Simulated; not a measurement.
### Question
PbO2 (rutile, P4_2/mnm) is relaxed with plane-wave PAW PBEsol. What lattice parameters of the conventional cell result?

### Answer
a = 4.999 Å, c = 3.410 Å.

### Question
Give the free coordinates with the occupied sites.

### Answer
In one choice of origin and axes:

```json
[
 {"atom": "Pb", "site": "2a", "symmetry": "m.mm", "x": "0.0000", "y": "0.0000", "z": "0.0000"},
 {"atom": "O", "site": "4f", "symmetry": "m.2m", "x": "0.3076", "y": "0.3076", "z": "0.0000"}
]
```

### Question
Is it a metal or does it have a gap at this level?

### Answer
No gap at this level.

Measured, for comparison: a (Å) 4.958 [room temperature; as given in Zenji Hiroi, Progress in Solid State Chemistry (2015), arXiv:1503.02262] against 4.999; c (Å) 3.388 [room temperature; as given in Zenji Hiroi, Progress in Solid State Chemistry (2015), arXiv:1503.02262] against 3.410. The calculation is for a static lattice.

The cell was relaxed with PBEsol under the symmetry of its start; of distortions, only those at the zone centre were tested. A small band overlap can be real or an error of a semilocal functional. Scalar-relativistic: spin–orbit coupling is off unless named, which matters more the heavier the elements.

Potentials: the later of the program's two PAW sets.
